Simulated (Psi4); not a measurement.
**NClO (nitrosyl chloride) at CAM-B3LYP/cc-pVTZ**

Aim: the vertical ionisation energy of NClO (nitrosyl chloride) at CAM-B3LYP/cc-pVTZ, from 2 runs. The job is set up through a Python script.

Program for the calculation: Psi4 1.11.

21 further runs of the same task are left out: 21 that didn't finish.

**Experimental background.**

NIST CCCBDB quotes, for the gas: dipole moment 1.9 D.

The runs below are set against these values where they give the same quantity.

### Step 1. Starting point

NClO: 3 atoms, total charge 0, spin state singlet. As SMILES, `O=NCl`. Geometry: relaxed at PBE0-D4/def2-TZVP.

Bond lengths: O1–N2 1.127 Å, N2–Cl3 1.944 Å. Angles: O1–N2–Cl3 113.9°.

### Step 2. A single-point energy at CAM-B3LYP/cc-pVTZ

clno.xyz reads:

```xyz
3
ClNO
O      1.000080    -0.338330     0.513880
N      0.052050    -0.599550    -0.035840
Cl    -1.052130     0.937900    -0.478040
```

run.py reads:

```python
import psi4

psi4.set_memory(2200000000)
psi4.set_num_threads(1)
psi4.set_output_file('clno.out', False)

with open('clno.xyz') as f:
    atoms = ''.join(f.readlines()[2:])
mol = psi4.geometry('0 1\n' + atoms + 'symmetry c1\nno_reorient\nno_com')

options = {'puream': True, 'e_convergence': 1e-09, 'd_convergence': 1e-08, 'scf_type': 'pk', 'dft_radial_points': 99, 'dft_spherical_points': 590}
psi4.set_options(options)

e_tot, wfn = psi4.energy('cam-b3lyp/cc-pVTZ', return_wfn=True)
psi4.oeprop(wfn, 'WIBERG_LOWDIN_INDICES', 'LOWDIN_CHARGES', 'QUADRUPOLE', title='CAM-B3LYP')
print(f'cam-b3lyp/cc-pVTZ energy: {e_tot:.10f} Eh')
```

Launch:

```bash
python run.py
```

clno.out:

```text
[...]
  Running in c1 symmetry.
[...]
  Nuclear repulsion =   86.249462462367376
[...]
  Multiplicity = 1
[...]
  Nalpha       = 16
  Nbeta        = 16
[...]
    Number of basis functions: 94
[...]
   @RKS iter   1:  -590.07158510380657   -3.91306e-01   3.93270e-03 ADIIS/DIIS
[...]
   @RKS iter  12:  -590.12352606747970   -3.06954e-12   5.17409e-09 DIIS
[...]
    Orbital Energies [Eh]
    ---------------------
    Doubly Occupied:
       1A   -101.623834     2A    -19.379646     3A    -14.630190
       4A     -9.530110     5A     -7.293221     6A     -7.286390
       7A     -7.284882     8A     -1.400409     9A     -0.917124
      10A     -0.782551    11A     -0.647522    12A     -0.642901
      13A     -0.621077    14A     -0.387314    15A     -0.382379
      16A     -0.362588
[...]
  @RKS Final Energy:  -590.12352606747970
   => Energetics <=
    Nuclear Repulsion Energy =             86.2494624623673758
    One-Electron Energy =                -983.6359235665307779
    Two-Electron Energy =                 340.2272484840185598
    DFT Exchange-Correlation Energy =     -32.9643134473349164
    Empirical Dispersion Energy =           0.0000000000000000
    VV10 Nonlocal Energy =                  0.0000000000000000
    Total Energy =                       -590.1235260674797019
[...]
 Multipole Moments:
 ------------------------------------------------------------------------------------
     Multipole            Electronic (a.u.)      Nuclear  (a.u.)        Total (a.u.)
 ------------------------------------------------------------------------------------
 L = 1.  Multiply by 2.5417464519 to convert [e a0] to [Debye]
 Dipole X            :         18.4891667          -17.9924982            0.4966685
 Dipole Y            :        -17.5417595           17.0846549           -0.4571046
 Dipole Z            :          8.2866732           -8.0625543            0.2241189
 Magnitude           :                                                    0.7112338
 L = 2.  Multiply by 1.3450342976 to convert [e a0^2] to [Debye ang]
 Quadrupole XX       :       -113.6439612           95.8433183          -17.8006429
 Quadrupole XY       :         70.4607673          -70.3527588            0.1080086
[...]
```

Standard output:

```text
cam-b3lyp/cc-pVTZ energy: -590.1235260675 Eh
```

Wall time 13 s (1 thread of Intel Xeon Platinum 8488C (Sapphire Rapids), shared host); peak memory 1 GiB.

### Step 3. The doublet cation: energy and gradient at UCAM-B3LYP/cc-pVTZ

clno.xyz is that of step 2.

clno.py reads:

```python
import psi4

psi4.set_memory(2200000000)
psi4.set_num_threads(1)
psi4.set_output_file('clno.out', False)

with open('clno.xyz') as f:
    atoms = ''.join(f.readlines()[2:])
m = psi4.geometry('1 2\n' + atoms + 'symmetry c1')

options = {'basis': 'cc-pVTZ', 'reference': 'uks', 'puream': True, 'e_convergence': 1e-09, 'd_convergence': 1e-08, 'scf_type': 'pk', 'dft_radial_points': 99, 'dft_spherical_points': 590, 'maxiter': 100}
psi4.set_options(options)

energy_value, wavefunction = psi4.gradient('cam-b3lyp', return_wfn=True)
psi4.oeprop(wavefunction, 'WIBERG_LOWDIN_INDICES', 'DIPOLE', 'MULLIKEN_CHARGES', title='CAM-B3LYP')
print('gradient / Eh bohr^-1')
print(energy_value.np.round(6))
print(f'energy = {wavefunction.energy():.10f} Eh')
```

Launch:

```bash
python clno.py
```

clno.out, cut to the lines that bear on the results:

```text
[...]
  Running in c1 symmetry.
[...]
  Nuclear repulsion =   86.249462462367376
[...]
  Multiplicity = 2
[...]
  Nalpha       = 16
  Nbeta        = 15
[...]
    Number of basis functions: 94
[...]
   @UKS iter   1:  -589.62817293473245    5.21059e-02   4.10899e-03 ADIIS/DIIS
[...]
   @UKS iter  21:  -589.70786235049809   -3.06954e-12   8.53214e-09 DIIS
[...]
   @S^2 Observed:                7.802884102E-01
[...]
  @UKS Final Energy:  -589.70786235049809
   => Energetics <=
    Nuclear Repulsion Energy =             86.2494624623673758
    One-Electron Energy =                -973.1828798050955811
    Two-Electron Energy =                 329.9356916853815278
    DFT Exchange-Correlation Energy =     -32.7101366931514548
    Empirical Dispersion Energy =           0.0000000000000000
    VV10 Nonlocal Energy =                  0.0000000000000000
    Total Energy =                       -589.7078623504982033
[...]
  -Total Gradient:
     Atom            X                  Y                   Z
    ------   -----------------  -----------------  -----------------
       1        0.071691887267     0.041667352636     0.000000000000
       2       -0.084859809530    -0.047183424526     0.000000000000
       3        0.013164614249     0.005517991396     0.000000000000
[...]
 Multipole Moments:
 ------------------------------------------------------------------------------------
     Multipole            Electronic (a.u.)      Nuclear  (a.u.)        Total (a.u.)
 ------------------------------------------------------------------------------------
 L = 1.  Multiply by 2.5417464519 to convert [e a0] to [Debye]
 Dipole X            :         -0.3121992            0.7519124            0.4397132
 Dipole Y            :          0.1905853           -0.5940577           -0.4034724
 Dipole Z            :         -0.0000000            0.0000000           -0.0000000
 Magnitude           :                                                    0.5967728
[...]
  Mulliken Charges: (a.u.)
   Center  Symbol    Alpha    Beta     Spin     Total
       1     O     3.99396  3.71289  0.28107  0.29315
       2     N     3.39723  3.27074  0.12649  0.33203
       3    CL     8.60881  8.01637  0.59243  0.37482
   Total alpha = 16.00000, Total beta = 15.00000, Total charge =  1.00000
  Wiberg Bond Indices using Orthogonal Lowdin Orbitals:
  Total Bond Index:
  Irrep: 1 Size: 3 x 3
[...]
```

Standard output:

```text
gradient / Eh bohr^-1
[[ 0.071692  0.041667  0.      ]
 [-0.08486  -0.047183  0.      ]
 [ 0.013165  0.005518  0.      ]]
energy = -589.7078623505 Eh
```

Wall time 46 s (1 thread of Intel Xeon Platinum 8488C (Sapphire Rapids), shared host); peak memory 1 GiB.

### Step 4. Outcome

Level: CAM-B3LYP/cc-pVTZ.

```
                                          quantity          value
                        singlet NClO: total energy  -590.12353 Eh
                       singlet NClO: dipole moment         1.81 D
                         singlet NClO: HOMO energy       -9.87 eV
                         singlet NClO: LUMO energy       -2.32 eV
                       singlet NClO: HOMO–LUMO gap        7.55 eV
                      doublet cation: total energy  -589.70786 Eh
doublet cation: HOMO energy (highest over α and β)      -18.44 eV
 doublet cation: LUMO energy (lowest over α and β)      -12.75 eV
                              doublet cation: ⟨S²⟩          0.780
          doublet cation: largest force on an atom     4.993 eV/Å
vertical ionisation energy (to the doublet cation)      11.311 eV
```

What this shows: Removing an electron at fixed nuclei costs 11.31 eV (1091 kJ/mol). −ε(HOMO) before ionisation, 9.87 eV, is 1.44 eV below this ionisation energy. At CAM-B3LYP/cc-pVTZ: The measured dipole moment is 1.90 D (NIST CCCBDB); the computed value is 0.09 D (5 %) too low.
